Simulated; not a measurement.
Spinel CdIn₂S₄ was calculated with r²SCAN+rVV10 (PAW).

Settings: plane-wave cutoff 560 eV, 6×6×6 k mesh, Fermi–Dirac smearing 0.01 eV, scalar-relativistic PAW data made under PBE.

Energies at three volumes about the minimum:

| V (Å³/atom) | E − E_lowest (meV/atom) |
|---|---|
| 22.497 | 2.25 |
| 22.956 | 0.00 |
| 23.415 | 2.14 |

Q: Fit a parabola by hand: where is the minimum, what lattice constant follows, and what is the bulk modulus?

A: Slopes: (0.00 − 2.25)/(22.956 − 22.497) = -4.902 and (2.14 − 0.00)/(23.415 − 22.956) = 4.662 meV/Å³. Curvature E″ = 2 × (4.662 − (-4.902))/(23.415 − 22.497) = 20.837 meV/Å⁶. From the middle of the first interval, the slope vanishes at V0 = 22.7265 − (-4.902)/20.837 = 22.962 Å³/atom. B = V0 E″ = 22.962 × 20.837 meV/Å³ × 0.1602 GPa per meV/Å³ = 76.7 GPa. With 56 atoms in the cube, a = (56 × 22.962)^(1/3) = 10.874 Å. The full Birch–Murnaghan fit to all volumes gives V0 = 22.953 Å³/atom and B0 = 76.6 GPa.

Shape and atoms are relaxed at each volume.

Measured, for comparison: bulk modulus 78 GPa (temperature not stated, no zero-point or thermal correction, high-pressure X-ray diffraction (their note d); as tabulated in Krasnenko and Brik (2014), arXiv:1310.3228); lattice constant a 10.838 Å (temperature not stated, no zero-point or thermal correction; as tabulated in Krasnenko and Brik (2014), arXiv:1310.3228). Computed (rounded) less measured: bulk modulus -2 %.

Note: the bulk modulus comes from volumes at which shape and atoms were relaxed.
